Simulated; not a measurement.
# PdS$_{2}$: computed property card

PdS2:
```xyz
12
Lattice="5.4829 0.0000 0.0000 0.0000 5.5713 0.0000 0.0000 0.0000 7.8881" Properties=species:S:1:pos:R:3 pbc="T T T"
Pd     2.7414     0.0000     3.9441
Pd     0.0000     0.0000     0.0000
Pd     0.0000     2.7856     3.9441
Pd     2.7414     2.7856     0.0000
S      3.3158     0.6159     0.6208
S      2.1671     4.9553     7.2673
S      4.9085     4.9553     4.5649
S      0.5743     0.6159     3.3232
S      0.5743     2.1697     7.2673
S      4.9085     3.4016     0.6208
S      2.1671     3.4016     3.3232
S      3.3158     2.1697     4.5649
```

Space group Pbca (No. 61); conventional cell a = 5.483 Å, b = 5.571 Å, c = 7.888 Å, α = 90.00°, β = 90.00°, γ = 90.00°.

Method: r²SCAN (plane waves, PAW). The cell and atoms are relaxed at this level. Other levels are named where they apply.

### Cell and energy

| Property | Result |
|---|---|
| Volume per atom | 20.08 Å³ |
| Density | 4.70 g/cm³ |
| Formation energy from the elements (no fitted shifts) | -346 meV/atom |

### Electronic structure

| Property | Value |
|---|---|
| Band gap | 0.36 eV (indirect) |
| Valence-band maximum | at Γ |
| Conduction-band minimum | off the standard path, at k = (0.411, 0.464, 0.000) in fractions of the reciprocal vectors |
| Smallest direct gap on the standard path | 1.19 eV |

Measured values beside these (the calculation is for a static lattice, so differences also hold thermal and zero-point effects unless the basis says static lattice):

```tsv
quantity	measured	r²SCAN	basis and source
gap (eV)	0.70	0.36 (no spin–orbit coupling)	indirect, bulk, cited; temperature not stated; as given in Two-dimensional noble-metal chalcogenides and phosphochalcogenides, Angew. Chem. Int. Ed. (2020), anie201914886, PMC7463173
```

The workflow started from a Materials Project entry (that database holds measured and hypothetical structures alike); the Crystallography Open Database files this formula in space group No. 61, but the cells were not matched. Its standing as an ambient phase is unchecked. Symmetry was held in the r²SCAN relaxation; its stability against distortions is not shown here. No spin polarisation was allowed. A crystal of weakly bound layers computed without a dispersion correction: the cell and the soft elastic constants depend strongly on that. The references are the lowest solids computed at this level, not always the standard phases. Scalar-relativistic: spin–orbit coupling is off unless named, which matters more the heavier the elements.

Potentials: the earlier of the program's two PAW sets. The files were generated under PBE; for other functionals the program regenerates the frozen cores, and for LDA and PBEsol the local potential too.
